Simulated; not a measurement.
**AlN₂H (triplet): from Hartree-Fock to the top rungs, def2-QZVPP**

How much of the correlation energy of AlN₂H (triplet) does each wave-function method recover here?

Method: def2-QZVPP, core rule «outside noble gas», up to 7 orbitals frozen; program: unnamed code, Gaussian basis.

The runs, in order: UHF; ROHF; CCSD(T) on UHF.

2 further runs of the same task are left out: 2 set aside as unsound or not needed.

### Step 1. The geometry

The geometry is a PBE0/def2-TZVP stationary point (not a proven minimum).

4 atoms, charge 0, spin multiplicity 3.

Atoms are counted from 1 here; the program's logs count them from 0.

Bond lengths: Al1–N2 1.879 Å, N2–N3 1.296 Å, N2–H4 1.026 Å. Angles: Al1–N2–N3 128.0°, Al1–N2–H4 118.8°, N3–N2–H4 113.2°.

In the tables R marks a restricted open-shell determinant and U an unrestricted one; energies count from the table's Hartree-Fock row.

### Step 2. UHF

in.yaml reads:

```yaml
crystal:
  periodic: [false, false, false]
  atoms:
    - {symbol: Al, position_ang: [0.000000, -0.079269, 1.203465]}
    - {symbol: N, position_ang: [0.000000, 0.413422, -0.609656]}
    - {symbol: N, position_ang: [0.000000, -0.362251, -1.647435]}
    - {symbol: H, position_ang: [0.000000, 1.410865, -0.850200]}
basis:
  gaussian: {orbitals: "def2-QZVPP.json"}
magnetization: {spin_polarized: true, initial_magnetization: 2}
hamiltonian: {xc: hf}
output: {orbitals: {seedname: orbitals}}
```

On the command line:

```bash
> dft run in.yaml --threads 1 --pin off --events-out ev --progress --plain --max-ram 2393MiB
```

Output:

```text
Functional definition: HF
  name "HF"
  cite "Fock, Z. Phys. 61, 126 (1930) doi:10.1007/BF01340294"
  parent pbe
  exchange = exact_x
  correlation = 0
950 factors; their error is unknown
mean field evaluation 1: about -9558.1469 eV, gradient 2.2e1 eV
mean field evaluation 2: about -9560.8480 eV, gradient 1.3e1 eV
mean field evaluation 4: about -9562.0163 eV, gradient 1.6e0 eV
mean field evaluation 8: about -9562.0812 eV, gradient 2.4e-1 eV
mean field evaluation 16: about -9562.1341 eV, gradient 2.5e-2 eV
mean field evaluation 32: about -9562.1363 eV, gradient 1.6e-5 eV
mean field evaluation 64: about -9562.1313 eV, gradient 2.9e-2 eV
mean field evaluation 96: about -9562.0373 eV, gradient 7.9e-1 eV
mean field evaluation 128: about -9562.0829 eV, gradient 1.1e-1 eV
mean field evaluation 160: about -9556.6120 eV, gradient 2.5e0 eV
mean field -9562.13626111 eV, -351.4020261471 hartree, gradient 1.5e-5 eV, S^2 2.077425; 4 other end points of the search recorded, 0 dependent functions left out
reference -9562.13626111 eV, -351.4020261471 hartree; 15, 13 occupied and 199, 201 virtual orbitals, 950 factors
Total energy: -9562.13626111 eV, -351.4020261471 hartree
```

Wall time 27 s (1 thread of Arm Neoverse V2, shared host); peak memory 0.51 GiB.

From the report: ⟨S²⟩ of the determinant 2.077 (pure triplet: 2.00).

### Step 3. ROHF

Edit in.yaml of step 2 so:

```diff
@@ -9,3 +9,3 @@
   gaussian: {orbitals: "def2-QZVPP.json"}
-magnetization: {spin_polarized: true, initial_magnetization: 2}
+magnetization: {spin_polarized: false, initial_magnetization: 2}
 hamiltonian: {xc: hf}
```

Same command.

Output:

```text
Functional definition: HF
  name "HF"
  cite "Fock, Z. Phys. 61, 126 (1930) doi:10.1007/BF01340294"
  parent pbe
  exchange = exact_x
  correlation = 0
950 factors; their error is unknown
mean field evaluation 1: about -9557.5312 eV, gradient 2.8e1 eV
mean field evaluation 2: about -9536.0711 eV, gradient 6.5e1 eV
mean field evaluation 4: about -9561.3892 eV, gradient 7.3e0 eV
mean field evaluation 8: about -9561.7650 eV, gradient 5.1e-1 eV
mean field evaluation 16: about -9557.5846 eV, gradient 2.8e1 eV
mean field evaluation 32: about -9555.8538 eV, gradient 2.1e1 eV
mean field evaluation 64: about -9561.8184 eV, gradient 6.3e-1 eV
mean field -9561.81854989 eV, -351.3903504751 hartree, gradient 2.9e-5 eV, S^2 2.000000; 1 other end points of the search recorded, 0 dependent functions left out
reference -9561.81854989 eV, -351.3903504751 hartree; 15, 13 occupied and 199, 201 virtual orbitals, 950 factors
Total energy: -9561.81854989 eV, -351.3903504751 hartree
```

It took 8 s on 1 thread of Arm Neoverse V2, shared host; peak memory 0.4 GiB.

### Step 4. CCSD(T) on UHF

Edit in.yaml of step 3 so:

```diff
@@ -9,4 +9,3 @@
   gaussian: {orbitals: "def2-QZVPP.json"}
-magnetization: {spin_polarized: false, initial_magnetization: 2}
-hamiltonian: {xc: hf}
-output: {orbitals: {seedname: orbitals}}
+magnetization: {spin_polarized: true, initial_magnetization: 2}
+correlation: {method: ccsd_t, electrons: outside_noble_gas}
```

On the command line:

```bash
> dft run in.yaml --threads 4 --pin off --events-out ev --progress --plain --max-ram 9574MiB
```

Output, cut to the lines that bear on the results:

```text
Functional definition: HF
  name "HF"
  cite "Fock, Z. Phys. 61, 126 (1930) doi:10.1007/BF01340294"
  parent pbe
[...]
1301 factors; integrals over basis functions are off by at most 8.0e-4 eV
[...]
mean field -9562.13650655 eV, -351.4020351668 hartree, gradient 2.0e-6 eV, S^2 2.077414; 12 other end points of the search recorded, 0 dependent functions left out
determinant -9562.13650655 eV, -351.4020351668 hartree, with singles and doubles -9574.61487261 eV, -351.8606066615 hartree
determinant -9559.76223500 eV, -351.3147822968 hartree, with singles and doubles -9572.24541491 eV, -351.7735306968 hartree
determinant -9559.58919237 eV, -351.3084230973 hartree, with singles and doubles -9571.31922251 eV, -351.7394937542 hartree
determinant -9559.28886999 eV, -351.2973864534 hartree, with singles and doubles -9571.93415255 eV, -351.7620920161 hartree
determinant -9559.26490726 eV, -351.2965058393 hartree, with singles and doubles -9571.06701751 eV, -351.7302253914 hartree
determinant -9558.99327188 eV, -351.2865234231 hartree, with singles and doubles -9571.45005749 eV, -351.7443018510 hartree
determinant -9558.88416968 eV, -351.2825139914 hartree, with singles and doubles -9571.35960877 eV, -351.7409779216 hartree
7 core orbitals not correlated: weight in the atoms' cores, before any rotation towards them, 1.000 or more for the frozen orbitals, at most 0.000 for the correlated occupied ones
reference -9562.13650655 eV, -351.4020351668 hartree; 8, 6 occupied and 199, 201 virtual orbitals, 1301 factors
second order -11.53164738 eV of doubles, -0.00000000 eV of singles
cycle   1  -12.19947269 eV  change    -1.2e0 eV  update   3.2e-2
[...]
cycle  11  -12.25680272 eV  change    1.7e-6 eV  update   1.2e-5
perturbative correction -0.55669144 eV, -0.0204580330 hartree
Total energy: -9574.95000071 eV, -351.8729223919 hartree
```

It took 54 s on 4 threads of Arm Neoverse V2, shared host; peak memory 4.7 GiB.

From the report: ⟨S²⟩ of the determinant 2.077 (pure triplet: 2.00); correlation -12.8135 eV; T1 0.036; largest double amplitude 0.09.

### Step 5. The ladder

No level here is safe as a reference; UCCSD(T) serves as a yardstick only. 

```tsv
method	energy from the lowest ROHF (kJ/mol)	from UCCSD(T) (kJ/mol)	time
ROHF	0.0	+1267.0	
UHF	-30.7	+1236.3	
UMP2	-1143.3	+123.7	
UCCSD	-1213.3	+53.7	
UCCSD(T)	-1267.0	0	54 s
```

### Step 6. Outcome

| quantity | value |
| --- | --- |
| UCCSD(T) from the ROHF energy | -13.1315 eV |
| UMP2 from UCCSD(T) | +123.7 kJ/mol |
